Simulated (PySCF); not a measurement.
# C3H6S ((methylthio)ethene): r2SCAN/ANO-RCC-VDZP (sfX2C)

Aim: the vertical ionisation energy of C3H6S ((methylthio)ethene) at r2SCAN/ANO-RCC-VDZP (sfX2C), from 2 runs. The job is set up through a Python script.

The calculation is run with PySCF 2.14.0.

## (1) The system as given

The species is C3H6S (10 atoms), meant as a singlet with charge 0. SMILES: `C=CSC`. Geometry: relaxed at PBE0-D4/def2-TZVP. This is one conformer, not always the lowest.

Bond lengths: C1–C2 1.328 Å, C2–S3 1.743 Å, S3–C4 1.798 Å, C1–H5 1.083 Å, C1–H6 1.084 Å, C2–H7 1.087 Å, C4–H8 1.090 Å, C4–H9 1.090 Å, C4–H10 1.091 Å. Some angles: C1–C2–S3 124.2°, C2–S3–C4 100.4°, C1–C2–H7 120.7°, S3–C2–H7 115.0°, C2–C1–H5 120.4°, C2–C1–H6 122.0°, S3–C4–H8 111.4°, S3–C4–H9 106.7°, S3–C4–H10 110.9°, H5–C1–H6 117.6°.

## (2) The energy at r2SCAN/ANO-RCC-VDZP (sfX2C)

Input file run.py:

```python
from pyscf import gto, dft

mol = gto.Mole()
mol.atom = '''
C   -0.656500   1.908400  -0.637400
C   -0.509800   0.669100  -0.182300
S    0.790800   0.154500   0.857600
C    0.782200  -1.615100   0.538900
H   -1.531000   2.179900  -1.215600
H    0.073900   2.684200  -0.437900
H   -1.252100  -0.094500  -0.401500
H    1.073700  -1.835800  -0.488100
H    1.510500  -2.058900   1.217900
H   -0.198600  -2.043300   0.751300
'''
mol.verbose = 4
mol.max_memory = 1860
mol.basis = 'ano-rcc-vdzp'
mol.charge = 0
mol.build()

calc0 = dft.RKS(mol)
calc0.xc = 'r2scan'
calc0 = calc0.sfx2c1e()
calc0.conv_tol = 1e-10
calc0.grids.level = 4
calc0.kernel()
if not calc0.converged:
    calc0 = calc0.newton().run(calc0.mo_coeff, calc0.mo_occ)

energy = calc0.e_tot
print('E(%s) = %.9f' % ('R2SCAN', energy))
```

Started as:

```bash
$ OMP_NUM_THREADS=1 python run.py
```

The log of the run:

```text
PySCF version 2.14.0

[INPUT] num. atoms = 10
[INPUT] num. electrons = 40
[INPUT] charge = 0
[INPUT] spin (= nelec alpha-beta = 2S) = 0
[INPUT] symmetry False subgroup None
[INPUT] Mole.unit = angstrom
[INPUT] Symbol           X                Y                Z      unit          X                Y                Z       unit  Magmom
[INPUT]  1 C     -0.656500000000   1.908400000000  -0.637400000000 AA   -1.240605200777   3.606353336120  -1.204511431798 Bohr   0.0
[INPUT]  2 C     -0.509800000000   0.669100000000  -0.182300000000 AA   -0.963382378303   1.264415749946  -0.344497072508 Bohr   0.0
[INPUT]  3 S      0.790800000000   0.154500000000   0.857600000000 AA    1.494395419306   0.291962686245   1.620629124427 Bohr   0.0
[INPUT]  4 C      0.782200000000  -1.615100000000   0.538900000000 AA    1.478143774635  -3.052096663785   1.018373408528 Bohr   0.0
[INPUT]  5 H     -1.531000000000   2.179900000000  -1.215600000000 AA   -2.893170696709   4.119413978939  -2.297151077021 Bohr   0.0
[INPUT]  6 H      0.073900000000   2.684200000000  -0.437900000000 AA    0.139650760605   5.072402863558  -0.827511069947 Bohr   0.0
[INPUT]  7 H     -1.252100000000  -0.094500000000  -0.401500000000 AA   -2.366126080568  -0.178579118771  -0.758725039013 Bohr   0.0
[INPUT]  8 H      1.073700000000  -1.835800000000  -0.488100000000 AA    2.028998939946  -3.469159219477  -0.922375321400 Bohr   0.0
[INPUT]  9 H      1.510500000000  -2.058900000000   1.217900000000 AA    2.854431311156  -3.890757117867   2.301497447108 Bohr   0.0
[INPUT] 10 H     -0.198600000000  -2.043300000000   0.751300000000 AA   -0.375299608339  -3.861277390324   1.419751237386 Bohr   0.0

nuclear repulsion = 154.004264360803
number of shells = 24
number of NR pGTOs = 381
number of NR cGTOs = 90
basis = ano-rcc-vdzp
ecp = {}

******** <class 'pyscf.x2c.sfx2c1e.sfX2C1eRKS'> ********
method = sfX2C1eRKS
initial guess = minao
damping factor = 0
level_shift factor = 0
DIIS = <class 'pyscf.scf.diis.CDIIS'>
diis_start_cycle = 1
diis_space = 8
diis_damp = 0
SCF conv_tol = 1e-10
SCF conv_tol_grad = None
SCF max_cycles = 50
direct_scf = True
direct_scf_tol = 1e-13
XC library pyscf.dft.libxc version 7.0.0
    S. Lehtola, C. Steigemann, M. J.T. Oliveira, and M. A.L. Marques.,  SoftwareX 7, 1–5 (2018)
XC functionals = r2scan
    J. W. Furness, A. D. Kaplan, J. Ning, J. P. Perdew, and J. Sun.,  J. Phys. Chem. Lett. 11, 8208-8215 (2020)
    J. W. Furness, A. D. Kaplan, J. Ning, J. P. Perdew, and J. Sun.,  J. Phys. Chem. Lett. 11, 9248-9248 (2020)
    J. W. Furness, A. D. Kaplan, J. Ning, J. P. Perdew, and J. Sun.,  J. Phys. Chem. Lett. 11, 8208-8215 (2020)
    J. W. Furness, A. D. Kaplan, J. Ning, J. P. Perdew, and J. Sun.,  J. Phys. Chem. Lett. 11, 9248-9248 (2020)
radial grids:
    Treutler-Ahlrichs [JCP 102, 346 (1995); DOI:10.1063/1.469408] (M4) radial grids

becke partition: Becke, JCP 88, 2547 (1988); DOI:10.1063/1.454033
pruning grids: <function nwchem_prune>
grids dens level: 4
symmetrized grids: False
atomic radii adjust function: <function treutler_atomic_radii_adjust>
small_rho_cutoff = 0

******** <class 'pyscf.x2c.sfx2c1e.SpinFreeX2CHelper'> ********
approx = 1e
xuncontract = 1
Set gradient conv threshold to 1e-05
Initial guess from minao.
tot grids = 208768
init E= -517.366727583193
  HOMO = -0.259394111257812  LUMO = -0.0916972231128548  gap/eV = 4.56326
cycle= 1 E= -517.134506561544  delta_E= 0.232  |g|= 0.379  |ddm|= 4.28
  HOMO = -0.141665289167998  LUMO = 0.0265553861490617  gap/eV = 4.57752
cycle= 2 E= -517.102994292275  delta_E= 0.0315  |g|= 0.501  |ddm|= 0.963
  HOMO = -0.182169428376149  LUMO = -0.0192384521504918  gap/eV = 4.43358
cycle= 3 E= -517.172782435719  delta_E= -0.0698  |g|= 0.103  |ddm|= 0.685
  HOMO = -0.190446019192256  LUMO = -0.0212716876568941  gap/eV = 4.60347
cycle= 4 E= -517.176275096183  delta_E= -0.00349  |g|= 0.0258  |ddm|= 0.178
  HOMO = -0.191127269733625  LUMO = -0.0208097466633577  gap/eV = 4.63458
cycle= 5 E= -517.176408687066  delta_E= -0.000134  |g|= 0.0135  |ddm|= 0.0398
  HOMO = -0.190497618979935  LUMO = -0.0211849457019944  gap/eV = 4.60723
cycle= 6 E= -517.176460319982  delta_E= -5.16e-05  |g|= 0.0023  |ddm|= 0.0172
  HOMO = -0.190607591627147  LUMO = -0.021155143737885  gap/eV = 4.61104
cycle= 7 E= -517.176461674783  delta_E= -1.35e-06  |g|= 0.000763  |ddm|= 0.00286
  HOMO = -0.190649577284371  LUMO = -0.0212156530733889  gap/eV = 4.61053
cycle= 8 E= -517.176461835861  delta_E= -1.61e-07  |g|= 0.000182  |ddm|= 0.00101
  HOMO = -0.190641081828286  LUMO = -0.0212077839387659  gap/eV = 4.61051
cycle= 9 E= -517.176461845057  delta_E= -9.2e-09  |g|= 3.86e-05  |ddm|= 0.000242
  HOMO = -0.190645965434071  LUMO = -0.0212125696529686  gap/eV = 4.61052
cycle= 10 E= -517.176461845525  delta_E= -4.68e-10  |g|= 6.86e-06  |ddm|= 5.39e-05
  HOMO = -0.190646326522692  LUMO = -0.0212131809712708  gap/eV = 4.61051
cycle= 11 E= -517.176461845535  delta_E= -1.02e-11  |g|= 4.07e-06  |ddm|= 1.37e-05
  HOMO = -0.190645791501266  LUMO = -0.0212123207189201  gap/eV = 4.61052
Extra cycle  E= -517.176461845532  delta_E= 2.61e-12  |g|= 5.23e-06  |ddm|= 1.2e-05
converged SCF energy = -517.176461845532
E(R2SCAN) = -517.176461846
```

Wall time 46 s (1 thread of Arm Neoverse V2, shared host); peak memory 0.48 GiB.

## (3) The doublet cation at the same level

Input file job.py:

```python
from pyscf import gto, dft

system = gto.Mole()
system.atom = '''
C     -1.240605     3.606353    -1.204511
C     -0.963382     1.264416    -0.344497
S      1.494395     0.291963     1.620629
C      1.478144    -3.052097     1.018373
H     -2.893171     4.119414    -2.297151
H      0.139651     5.072403    -0.827511
H     -2.366126    -0.178579    -0.758725
H      2.028999    -3.469159    -0.922375
H      2.854431    -3.890757     2.301497
H     -0.375300    -3.861277     1.419751
'''
system.max_memory = 1860
system.unit = 'bohr'
system.basis = 'ano-rcc-vdzp'
system.spin = 1
system.verbose = 3
system.charge = 1
system.build()

mf = dft.UKS(system, xc='r2scan')
mf = mf.sfx2c1e()
mf.grids.level = 4
mf.conv_tol = 1e-10
mf.kernel()
if not mf.converged:
    mf = mf.newton().run(mf.mo_coeff, mf.mo_occ)

energy = mf.e_tot
print(f'total energy: {energy:.8f} hartree')
```

Started as:

```bash
$ OMP_NUM_THREADS=1 python job.py
```

The log of the run:

```text
WARN: HOMO -0.259394124288248 >= LUMO -0.259394124288247

converged SCF energy = -516.877787736001  <S^2> = 0.77131541  2S+1 = 2.021203
total energy: -516.87778774 hartree
```

It took 84 s on 1 thread of Arm Neoverse V2, shared host; peak memory 0.53 GiB.

## (4) Results

Level: r2SCAN/ANO-RCC-VDZP (sfX2C).

| quantity | value |
| --- | --- |
| singlet C3H6S: total energy | -517.17646 Eh |
| singlet C3H6S: dipole moment | 1.56 D |
| singlet C3H6S: HOMO energy | -5.19 eV |
| singlet C3H6S: LUMO energy | -0.58 eV |
| singlet C3H6S: HOMO–LUMO gap | 4.61 eV |
| doublet cation: total energy | -516.87779 Eh |
| doublet cation: HOMO energy (highest over α and β) | -12.64 eV |
| doublet cation: LUMO energy (lowest over α and β) | -11.00 eV |
| doublet cation: ⟨S²⟩ | 0.771 |
| vertical ionisation energy (to the doublet cation) | 8.127 eV |

The vertical ionisation energy comes to 8.13 eV (187 kcal/mol). −ε(HOMO) before ionisation, 5.19 eV, is 2.94 eV below this ionisation energy. Mulliken charges (singlet C3H6S) run from -0.13 on S3 to +0.27 on C4. Mulliken charges (doublet cation) run from -0.04 on H6 to +0.35 on C1.
